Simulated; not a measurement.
# C3HFS: one molecule under many settings

Aim: run C3HFS under a spread of inputs, and see what each costs and gives.

Program: an electronic-structure code, Gaussian basis. Level of theory: the settings change from run to run. These are calculated values, not measurements.

## 1. The geometry

The structure was relaxed beforehand with PBE0-D4 in a triple-zeta def2 set.

6 atoms, charge 0, spin multiplicity 1.

Atoms are counted from 1 here; the program's logs count them from 0.

Bond lengths: F1–C2 1.324 Å, C2–C3 1.399 Å, C2–S5 2.019 Å, C3–C4 1.313 Å, C3–S5 1.961 Å, C4–S5 1.770 Å, C4–H6 1.075 Å. Angles: F1–C2–C3 119.4°, F1–C2–S5 116.9°, C3–C2–S5 67.2°, C2–C3–C4 127.2°, C2–C3–S5 71.7°, C4–C3–S5 61.8°, C3–C4–S5 77.4°, C3–C4–H6 140.7°, S5–C4–H6 133.5°, C2–S5–C3 41.1°, C2–S5–C4 79.4°, C3–S5–C4 40.8°.

## 2. PBE-QIDH/def2-mTZVP

This run has a point charge of 1.00 e beside it, high accuracy, the search for lower states set to off.

File in.yaml:

```yaml
crystal:
  periodic: [false, false, false]
  atoms:
    - {symbol: F, position_ang: [1.971734, -0.876483, -0.925125]}
    - {symbol: C, position_ang: [0.835505, -0.196203, -0.930832]}
    - {symbol: C, position_ang: [-0.219944, -0.614115, -0.113810]}
    - {symbol: C, position_ang: [-1.010899, 0.143243, 0.610002]}
    - {symbol: S, position_ang: [0.509869, 1.049115, 0.625133]}
    - {symbol: H, position_ang: [-2.044166, 0.430342, 0.688535]}
basis:
  gaussian: {orbitals: def2-mTZVP, point_charges: [{charge: 1.00, position_ang: [6.520, 0.947, 0.450]}]}
hamiltonian: {xc: {name: PBE-QIDH}}
accuracy: high
scf: {lower_state_search: off}
output: {forces: true}
```

The run is started by

```bash
dft run in.yaml --threads 2 --pin off --events-out ev --progress --plain --max-ram 4352MiB
```

The log of the run, shortened:

```text
Functional definition: PBE-QIDH
  name "PBE-QIDH"
  cite "Brémond, Sancho-García, Pérez-Jiménez & Adamo, J. Chem. Phys. 141, 031101 (2014) doi:10.1063/1.4890314"
  cite "Perdew, Burke & Ernzerhof, Phys. Rev. Lett. 77, 3865 (1996) doi:10.1103/PhysRevLett.77.3865"
[...]
2055 factors; integrals over basis functions are off by at most 3.6e-9 eV
[...]
mean field -16652.83007349 eV, -611.9802175071 hartree, gradient 9.4e-8 eV, S^2 0.000000; 0 other end points of the search recorded, 0 dependent functions left out; unrestricted orbitals would lower it
9 core orbitals not correlated: weight in the atoms' cores, before any rotation towards them, 1.000 or more for the frozen orbitals, at most 0.000 for the correlated occupied ones
reference -16652.83007436 eV, -611.9802175392 hartree; 13, 13 occupied and 79, 79 virtual orbitals, 2055 factors
second order -22.83665270 eV of doubles, -0.00000000 eV of singles
[...]
Total energy: -16660.44229193 eV, -612.2599613750 hartree
Atom 0 at     1.971734    -0.876483    -0.925125 Å, force     0.436367    -0.300459     0.182036 eV/Å
Atom 1 at     0.835505    -0.196203    -0.930832 Å, force    -0.593315     0.295163    -0.181279 eV/Å
Atom 2 at    -0.219944    -0.614115    -0.113810 Å, force    -0.061701    -0.069485    -0.030271 eV/Å
Atom 3 at    -1.010899     0.143243     0.610002 Å, force    -0.152753    -0.319624    -0.156911 eV/Å
Atom 4 at     0.509869     1.049115     0.625133 Å, force     0.265644     0.428841     0.205010 eV/Å
Atom 5 at    -2.044166     0.430342     0.688535 Å, force     0.142891    -0.007971     0.005363 eV/Å
Dipole moment:    -0.632871     0.114205     0.305696 e Å
Checks for a lower state left out: starts, cluster_reference, orbital_swaps, neighbouring_geometries, increment
```

Wall time 19 s (2 threads of Arm Neoverse V2, shared host); peak memory 0.49 GiB.

Largest force 0.687 eV/Å, dipole 3.42 D.

## 3. CCSD/def2-SVP

Options: multiplicity 3, correlated electrons set to outside_noble_gas.

in.yaml: that of step 2 with these lines changed.

```diff
@@ -10,6 +10,5 @@
 basis:
-  gaussian: {orbitals: def2-mTZVP, point_charges: [{charge: 1.00, position_ang: [6.520, 0.947, 0.450]}]}
-hamiltonian: {xc: {name: PBE-QIDH}}
-accuracy: high
-scf: {lower_state_search: off}
-output: {forces: true}
+  gaussian: {orbitals: def2-SVP}
+magnetization: {spin_polarized: true, initial_magnetization: 2}
+hamiltonian: {xc: {name: HF}}
+correlation: {method: ccsd, electrons: outside_noble_gas}
```

Same command.

The log of the run, shortened:

```text
Functional definition: HF
  name "HF"
  cite "Fock, Z. Phys. 61, 126 (1930) doi:10.1007/BF01340294"
  parent pbe
[...]
777 factors; integrals over basis functions are off by at most 1.2e-3 eV
[...]
mean field -16614.25122718 eV, -610.5624710550 hartree, gradient 3.6e-6 eV, S^2 2.237933; 13 other end points of the search recorded, 0 dependent functions left out
determinant -16614.25122718 eV, -610.5624710550 hartree, with singles and doubles -16632.83640690 eV, -611.2454638123 hartree
determinant -16614.04831751 eV, -610.5550142620 hartree, with singles and doubles -16633.03706860 eV, -611.2528379936 hartree
determinant -16613.84553015 eV, -610.5475619640 hartree, with singles and doubles -16632.87382940 eV, -611.2468390636 hartree
determinant -16613.05460044 eV, -610.5184958335 hartree, with singles and doubles -16631.37353426 eV, -611.1917042342 hartree
[...]
determinant -16614.25122718 eV, -610.5624710550 hartree, with singles and doubles -16632.85834141 eV, -611.2462698907 hartree
determinant -16614.04831751 eV, -610.5550142620 hartree, with singles and doubles -16633.04277734 eV, -611.2530477858 hartree
determinant -16613.84553015 eV, -610.5475619640 hartree, with singles and doubles -16632.96797497 eV, -611.2502988495 hartree
9 core orbitals not correlated: weight in the atoms' cores, before any rotation towards them, 1.000 or more for the frozen orbitals, at most 0.000 for the correlated occupied ones
reference -16614.04831751 eV, -610.5550142620 hartree; 14, 12 occupied and 56, 58 virtual orbitals, 777 factors
second order -18.19188206 eV of doubles, -0.00000000 eV of singles
cycle   1  -18.99444942 eV  change    1.0e-5 eV  update   3.6e-6
WARN: the results are in doubt because among natural orbitals full CI differs from the method by -0.100 eV
Total energy: -16633.04276693 eV, -611.2530474034 hartree
In doubt: among natural orbitals full CI differs from the method by -0.100 eV
```

Run time: 65 s. Hardware: 2 threads of Arm Neoverse V2, shared host; peak memory 0.49 GiB.

⟨S²⟩ 2.068, T1 0.025. The log holds a warning on this run.

## 4. SPW92/ANO-RCC-VTZP

Set apart from the defaults: coordinates scaled by 1.05, density fitting with def2-universal-jkfit.

File in.yaml:

```yaml
crystal:
  periodic: [false, false, false]
  atoms:
    - {symbol: F, position_ang: [2.070321, -0.920307, -0.971381]}
    - {symbol: C, position_ang: [0.877281, -0.206013, -0.977374]}
    - {symbol: C, position_ang: [-0.230941, -0.644821, -0.119501]}
    - {symbol: C, position_ang: [-1.061444, 0.150406, 0.640502]}
    - {symbol: S, position_ang: [0.535363, 1.101571, 0.656390]}
    - {symbol: H, position_ang: [-2.146374, 0.451859, 0.722962]}
basis:
  gaussian: {orbitals: ANO-RCC-VTZP, fitting: {mean_field: def2-universal-jkfit}}
hamiltonian: {xc: {name: SPW92}}
output: {forces: true}
```

Launched as before.

The log of the run, shortened:

```text
Functional definition: SPW92
  name "SPW92"
  cite "Dirac, Proc. Camb. Phil. Soc. 26, 376 (1930) doi:10.1017/S0305004100016108"
  cite "Slater, Phys. Rev. 81, 385 (1951) doi:10.1103/PhysRev.81.385"
  cite "Perdew & Wang, Phys. Rev. B 45, 13244 (1992) doi:10.1103/PhysRevB.45.13244"
[...]
448 factors; integrals over basis functions are off by at most 5.2e-1 eV
[...]
mean field -16626.23631740 eV, -611.0029149966 hartree, gradient 6.7e-5 eV, S^2 0.000000; 0 other end points of the search recorded, 0 dependent functions left out
[...]
reference -16626.23637088 eV, -611.0029169620 hartree; 22, 22 occupied and 146, 146 virtual orbitals, 448 factors
Total energy: -16626.23637088 eV, -611.0029169620 hartree
Relativity: scalar
Atom 0 at     2.070321    -0.920307    -0.971381 Å, force    -2.237515     1.140809     0.257870 eV/Å
Atom 1 at     0.877281    -0.206013    -0.977374 Å, force     0.116960    -1.030065     1.226677 eV/Å
Atom 2 at    -0.230941    -0.644821    -0.119501 Å, force     0.317197     2.401129     0.930675 eV/Å
Atom 3 at    -1.061444     0.150406     0.640502 Å, force     1.769460    -0.619870    -1.664244 eV/Å
Atom 4 at     0.535363     1.101571     0.656390 Å, force    -1.256161    -1.613391    -0.563339 eV/Å
Atom 5 at    -2.146374     0.451859     0.722962 Å, force     1.290059    -0.278612    -0.187638 eV/Å
Dipole moment:    -0.453643     0.171202     0.260689 e Å
```

Run time: 2.8 s. Hardware: 2 threads of Arm Neoverse V2, shared host.

Largest force 2.595 eV/Å, dipole 2.64 D.

## 5. B3LYP/def2-SVP

Options: atoms shaken by 0.15 Å, relativity set to none.

File in.yaml:

```yaml
crystal:
  periodic: [false, false, false]
  atoms:
    - {symbol: F, position_ang: [1.743030, -0.803490, -0.893100]}
    - {symbol: C, position_ang: [0.760852, -0.298638, -0.705536]}
    - {symbol: C, position_ang: [0.071814, -0.469893, -0.153748]}
    - {symbol: C, position_ang: [-1.008818, 0.462719, 0.548412]}
    - {symbol: S, position_ang: [0.626695, 1.128372, 0.655459]}
    - {symbol: H, position_ang: [-1.820190, 0.576268, 0.723829]}
basis:
  gaussian: {orbitals: def2-SVP}
hamiltonian: {xc: {name: B3LYP}, pseudopotentials: {relativity: none}}
output: {forces: true}
```

Launched as before.

The log of the run, shortened:

```text
Functional definition: B3LYP
  name "B3LYP"
  cite "Stephens, Devlin, Chabalowski & Frisch, J. Phys. Chem. 98, 11623 (1994) doi:10.1021/j100096a001"
  cite "Becke, Phys. Rev. A 38, 3098 (1988) doi:10.1103/PhysRevA.38.3098"
  cite "Lee, Yang & Parr, Phys. Rev. B 37, 785 (1988) doi:10.1103/PhysRevB.37.785"
  cite "Vosko, Wilk & Nusair, Can. J. Phys. 58, 1200 (1980) doi:10.1139/p80-159"
[...]
769 factors; integrals over basis functions are off by at most 1.0e-3 eV
[...]
mean field -16646.68133132 eV, -611.7542554001 hartree, gradient 2.8e-5 eV, S^2 0.000000; 0 other end points of the search recorded, 0 dependent functions left out
[...]
reference -16646.68149233 eV, -611.7542613173 hartree; 22, 22 occupied and 57, 57 virtual orbitals, 769 factors
Total energy: -16646.68149233 eV, -611.7542613173 hartree
Atom 0 at     1.743030    -0.803490    -0.893100 Å, force    18.235810    -6.428149    -6.225786 eV/Å
Atom 1 at     0.760852    -0.298638    -0.705536 Å, force    60.092856    19.107406   -51.241771 eV/Å
Atom 2 at     0.071814    -0.469893    -0.153748 Å, force   -82.128361   -12.041256    57.517349 eV/Å
Atom 3 at    -1.008818     0.462719     0.548412 Å, force    22.910836    -5.727305    -5.413363 eV/Å
Atom 4 at     0.626695     1.128372     0.655459 Å, force    -0.356141     2.616270     1.107092 eV/Å
Atom 5 at    -1.820190     0.576268     0.723829 Å, force   -18.754999     2.473034     4.256480 eV/Å
Dipole moment:     0.129097     0.072712    -0.037517 e Å
```

It took 1.5 s on 2 threads of Arm Neoverse V2, shared host.

Largest force 100.987 eV/Å, dipole 0.73 D.

## 6. r2SCAN50/def2-mTZVPP

Set apart from the defaults: charge -1, multiplicity 2, the search for lower states set to light.

File in.yaml:

```yaml
crystal:
  periodic: [false, false, false]
  atoms:
    - {symbol: F, position_ang: [1.971734, -0.876483, -0.925125]}
    - {symbol: C, position_ang: [0.835505, -0.196203, -0.930832]}
    - {symbol: C, position_ang: [-0.219944, -0.614115, -0.113810]}
    - {symbol: C, position_ang: [-1.010899, 0.143243, 0.610002]}
    - {symbol: S, position_ang: [0.509869, 1.049115, 0.625133]}
    - {symbol: H, position_ang: [-2.044166, 0.430342, 0.688535]}
basis:
  gaussian: {orbitals: def2-mTZVPP}
total_charge: -1
magnetization: {spin_polarized: true, initial_magnetization: 1}
hamiltonian: {xc: {name: r2SCAN50}}
scf: {lower_state_search: light}
```

Same command.

The log of the run, shortened:

```text
Functional definition: r2SCAN50
  name "r2SCAN50"
  cite "Bursch, Neugebauer, Ehlert & Grimme, J. Chem. Phys. 156, 134105 (2022) doi:10.1063/5.0086040"
  cite "Furness, Kaplan, Ning, Perdew & Sun, J. Phys. Chem. Lett. 11, 8208 (2020) doi:10.1021/acs.jpclett.0c02405"
  cite "Furness, Kaplan, Ning, Perdew & Sun, J. Phys. Chem. Lett. 11, 9248 (2020) doi:10.1021/acs.jpclett.0c03077"
  parent r2scan
[...]
1199 factors; their error is unknown
[...]
mean field -16670.61879031 eV, -612.6339407926 hartree, gradient 5.9e-5 eV, S^2 0.768575; 0 other end points of the search recorded, 0 dependent functions left out
reference -16670.61879573 eV, -612.6339409917 hartree; 23, 22 occupied and 90, 91 virtual orbitals, 1199 factors
Total energy: -16670.61879573 eV, -612.6339409917 hartree
```

It took 8 s on 2 threads of Arm Neoverse V2, shared host.

⟨S²⟩ 0.769.

## 7. r2SCANh/def2-mTZVP

Set apart from the defaults: density fitting with cc-pVTZ-jkfit, D3(BJ) dispersion.

in.yaml: that of step 6 with these lines changed.

```diff
@@ -10,6 +10,4 @@
 basis:
-  gaussian: {orbitals: def2-mTZVPP}
-total_charge: -1
-magnetization: {spin_polarized: true, initial_magnetization: 1}
-hamiltonian: {xc: {name: r2SCAN50}}
-scf: {lower_state_search: light}
+  gaussian: {orbitals: def2-mTZVP, fitting: {mean_field: cc-pVTZ-jkfit}}
+hamiltonian: {xc: {name: r2SCANh}, dispersion: d3bj}
+output: {forces: true}
```

Launched as before.

The log of the run, shortened:

```text
Warning: the engine holds no damping parameters fitted to this dispersion correction and functional, so the run takes those fitted to r2scanh beside the three-body term, which d3bj leaves out (hamiltonian.dispersion, under Limitations)
Functional definition: r2SCANh
  name "r2SCANh"
  cite "Bursch, Neugebauer, Ehlert & Grimme, J. Chem. Phys. 156, 134105 (2022) doi:10.1063/5.0086040"
  cite "Furness, Kaplan, Ning, Perdew & Sun, J. Phys. Chem. Lett. 11, 8208 (2020) doi:10.1021/acs.jpclett.0c02405"
  cite "Furness, Kaplan, Ning, Perdew & Sun, J. Phys. Chem. Lett. 11, 9248 (2020) doi:10.1021/acs.jpclett.0c03077"
  parent r2scan
[...]
467 factors; integrals over basis functions are off by at most 1.6e-1 eV
[...]
mean field -16671.43150406 eV, -612.6638074720 hartree, gradient 4.3e-5 eV, S^2 0.000000; 0 other end points of the search recorded, 0 dependent functions left out
[...]
reference -16671.43151205 eV, -612.6638077656 hartree; 22, 22 occupied and 79, 79 virtual orbitals, 467 factors
Total energy: -16671.46851514 eV, -612.6651676043 hartree
Atom 0 at     1.971734    -0.876483    -0.925125 Å, force     0.288502    -0.183185     0.045786 eV/Å
Atom 1 at     0.835505    -0.196203    -0.930832 Å, force    -0.271760     0.114046    -0.388207 eV/Å
Atom 2 at    -0.219944    -0.614115    -0.113810 Å, force    -0.070245    -0.362630     0.021125 eV/Å
Atom 3 at    -1.010899     0.143243     0.610002 Å, force    -0.368371    -0.165932     0.014852 eV/Å
Atom 4 at     0.509869     1.049115     0.625133 Å, force     0.384574     0.567942     0.358491 eV/Å
Atom 5 at    -2.044166     0.430342     0.688535 Å, force     0.037299     0.029758    -0.052046 eV/Å
Dipole moment:    -0.429052     0.131549     0.249724 e Å
```

It took 2.8 s on 2 threads of Arm Neoverse V2, shared host.

Largest force 0.774 eV/Å, dipole 2.47 D.

## 8. RPBE/aug-cc-pVDZ

in.yaml: that of step 7 with these lines changed.

```diff
@@ -10,4 +10,4 @@
 basis:
-  gaussian: {orbitals: def2-mTZVP, fitting: {mean_field: cc-pVTZ-jkfit}}
-hamiltonian: {xc: {name: r2SCANh}, dispersion: d3bj}
+  gaussian: {orbitals: aug-cc-pVDZ}
+hamiltonian: {xc: {name: RPBE}}
 output: {forces: true}
```

Launched as before.

The log of the run, shortened:

```text
Functional definition: RPBE
  name "RPBE"
  cite "Hammer, Hansen & Nørskov, Phys. Rev. B 59, 7413 (1999) doi:10.1103/PhysRevB.59.7413"
  cite "Perdew, Burke & Ernzerhof, Phys. Rev. Lett. 77, 3865 (1996) doi:10.1103/PhysRevLett.77.3865"
[...]
1256 factors; their error is unknown
[...]
mean field -16673.67190934 eV, -612.7461408474 hartree, gradient 1.3e-5 eV, S^2 0.000000; 0 other end points of the search recorded, 0 dependent functions left out
[...]
reference -16673.67197404 eV, -612.7461432252 hartree; 22, 22 occupied and 106, 106 virtual orbitals, 1256 factors
Total energy: -16673.67197404 eV, -612.7461432252 hartree
Atom 0 at     1.971734    -0.876483    -0.925125 Å, force     1.352816    -0.757447    -0.080689 eV/Å
Atom 1 at     0.835505    -0.196203    -0.930832 Å, force    -0.461465     0.760581    -0.994195 eV/Å
Atom 2 at    -0.219944    -0.614115    -0.113810 Å, force     0.113598    -1.722395    -0.418349 eV/Å
Atom 3 at    -1.010899     0.143243     0.610002 Å, force    -1.234706     0.422356     0.919108 eV/Å
Atom 4 at     0.509869     1.049115     0.625133 Å, force     0.753860     1.088775     0.596229 eV/Å
Atom 5 at    -2.044166     0.430342     0.688535 Å, force    -0.524104     0.208129    -0.022105 eV/Å
Dipole moment:    -0.385807     0.114616     0.224821 e Å
```

Run time: 2.2 s. Hardware: 2 threads of Arm Neoverse V2, shared host.

Largest force 1.776 eV/Å, dipole 2.21 D.

## 9. HSE06/aug-pcseg-2

Set apart from the defaults: finite nuclei.

in.yaml: that of step 8 with these lines changed.

```diff
@@ -10,4 +10,4 @@
 basis:
-  gaussian: {orbitals: aug-cc-pVDZ}
-hamiltonian: {xc: {name: RPBE}}
+  gaussian: {orbitals: aug-pcseg-2, nuclear_model: gaussian}
+hamiltonian: {xc: {name: HSE06}}
 output: {forces: true}
```

Launched as before.

The log of the run, shortened:

```text
Functional definition: HSE06
  name "HSE06"
  cite "Heyd, Scuseria & Ernzerhof, J. Chem. Phys. 118, 8207 (2003) doi:10.1063/1.1564060"
  cite "Krukau, Vydrov, Izmaylov & Scuseria, J. Chem. Phys. 125, 224106 (2006) doi:10.1063/1.2404663"
  cite "Heyd & Scuseria, J. Chem. Phys. 120, 7274 (2004) doi:10.1063/1.1668634"
  cite "Ernzerhof & Perdew, J. Chem. Phys. 109, 3313 (1998) doi:10.1063/1.476928"
  cite "Perdew, Burke & Ernzerhof, Phys. Rev. Lett. 77, 3865 (1996) doi:10.1103/PhysRevLett.77.3865"
  parent pbe
[...]
  # The whole range is PBE's own exchange, as in plane waves. The composition of these papers is wPBEh.
[...]
1191 factors; their error is unknown
126 factors; integrals over basis functions are off by at most 1.4e-6 eV
[...]
mean field -16665.65864025 eV, -612.4516586401 hartree, gradient 2.3e-5 eV, S^2 0.000000; 0 other end points of the search recorded, 0 dependent functions left out
[...]
reference -16665.65870258 eV, -612.4516609308 hartree; 22, 22 occupied and 235, 235 virtual orbitals, 1191 factors
Total energy: -16665.65870258 eV, -612.4516609308 hartree
Atom 0 at     1.971734    -0.876483    -0.925125 Å, force     0.019657    -0.010857    -0.008848 eV/Å
Atom 1 at     0.835505    -0.196203    -0.930832 Å, force    -0.017209    -0.012579     0.003156 eV/Å
Atom 2 at    -0.219944    -0.614115    -0.113810 Å, force    -0.003353    -0.007041    -0.015847 eV/Å
Atom 3 at    -1.010899     0.143243     0.610002 Å, force    -0.077347    -0.020195    -0.002419 eV/Å
Atom 4 at     0.509869     1.049115     0.625133 Å, force     0.045611     0.059733     0.023443 eV/Å
Atom 5 at    -2.044166     0.430342     0.688535 Å, force     0.032640    -0.009062     0.000515 eV/Å
Dipole moment:    -0.432014     0.116611     0.255099 e Å
```

Wall time 10 s (2 threads of Arm Neoverse V2, shared host); peak memory 0.75 GiB.

Largest force 0.080 eV/Å, dipole 2.47 D.

## 10. B97M-V/def2-SVPD

Options: unrestricted orbitals, a point charge of 0.50 e beside it, relativity set to scalar.

in.yaml: that of step 9 with these lines changed.

```diff
@@ -10,4 +10,4 @@
 basis:
-  gaussian: {orbitals: aug-pcseg-2, nuclear_model: gaussian}
-hamiltonian: {xc: {name: HSE06}}
-output: {forces: true}
+  gaussian: {orbitals: def2-SVPD, point_charges: [{charge: 0.50, position_ang: [6.055, 0.809, -0.301]}]}
+magnetization: {spin_polarized: true, initial_magnetization: 0}
+hamiltonian: {xc: {name: B97M-V}, pseudopotentials: {relativity: scalar}}
```

The command is unchanged.

The log of the run, shortened:

```text
Functional definition: B97M-V
  name "B97M-V"
  cite "Mardirossian & Head-Gordon, J. Chem. Phys. 142, 074111 (2015) doi:10.1063/1.4907719"
  cite "Becke, J. Chem. Phys. 107, 8554 (1997) doi:10.1063/1.475007"
  cite "Vydrov & Van Voorhis, J. Chem. Phys. 133, 244103 (2010) doi:10.1063/1.3521275"
  # Of w^i u^j: cxij and so on, Table III.
[...]
  gx(w, u) = cx00 + cx01*u + cx02*u^2 + (cx10 + cx11*u)*w
  gss(w, u) = css00 + css02*u^2 + css10*w + (css32*w^3 + css42*w^4)*u^2
  gos(w, u) = cos00 + cos01*u + cos03*u^3 + cos10*w + cos32*w^3*u^2
[...]
      + integral(e_c_pw_mod_opposite_spin*gos(b97_w_opposite, b97_u_opposite)) + vv10(b, c)
1026 factors; their error is unknown
[...]
mean field -16691.82949535 eV, -613.4134198256 hartree, gradient 1.0e-5 eV, S^2 0.000000; 1 other end points of the search recorded, 0 dependent functions left out
reference -16691.82956744 eV, -613.4134224748 hartree; 22, 22 occupied and 96, 96 virtual orbitals, 1026 factors
Total energy: -16691.82956744 eV, -613.4134224748 hartree
Relativity: scalar
```

Wall time 12 s (2 threads of Arm Neoverse V2, shared host).

⟨S²⟩ 0.000.

## 11. The runs in one table

| level | charge | multiplicity | geometry | functions | energy (eV) | time |
| --- | --- | --- | --- | --- | --- | --- |
| PBE-QIDH/def2-mTZVP | 0 | 1 | relaxed, point charge | 101 | -16660.442 | 19 s |
| CCSD/def2-SVP | 0 | 3 | relaxed | 79 | -16633.043 | 65 s |
| SPW92/ANO-RCC-VTZP | 0 | 1 | scaled | 168 | -16626.236 | 2.8 s |
| B3LYP/def2-SVP | 0 | 1 | shaken | 79 | -16646.681 | 1.5 s |
| r2SCAN50/def2-mTZVPP | -1 | 2 | relaxed | 113 | -16670.619 | 8 s |
| r2SCANh/def2-mTZVP | 0 | 1 | relaxed | 101 | -16671.469 | 2.8 s |
| RPBE/aug-cc-pVDZ | 0 | 1 | relaxed | 128 | -16673.672 | 2.2 s |
| HSE06/aug-pcseg-2 | 0 | 1 | relaxed | 257 | -16665.659 | 10 s |
| B97M-V/def2-SVPD | 0 | 1 | relaxed, point charge | 118 | -16691.830 | 12 s |

## 12. Summary of results

```
                                         quantity                  value
                                             runs                      9
                                         quickest  B3LYP/def2-SVP, 1.5 s
                                          slowest    CCSD/def2-SVP, 65 s
spread of total energies, same state and geometry                 8.0 eV
                  dipole, same state and geometry         2.21 to 2.47 D
```

In words: CCSD/def2-SVP took 43 times as long as B3LYP/def2-SVP. The jobs differ in tasks and options as well as level. At the PBE0-D4/def2-TZVP geometry and in the same state, runs without warnings or point charges leave forces up to 1.78 eV/Å (RPBE/aug-cc-pVDZ), against 101.0 eV/Å where the atoms were moved. At that geometry and state the dipole changes by 12 % between the lowest and highest value.
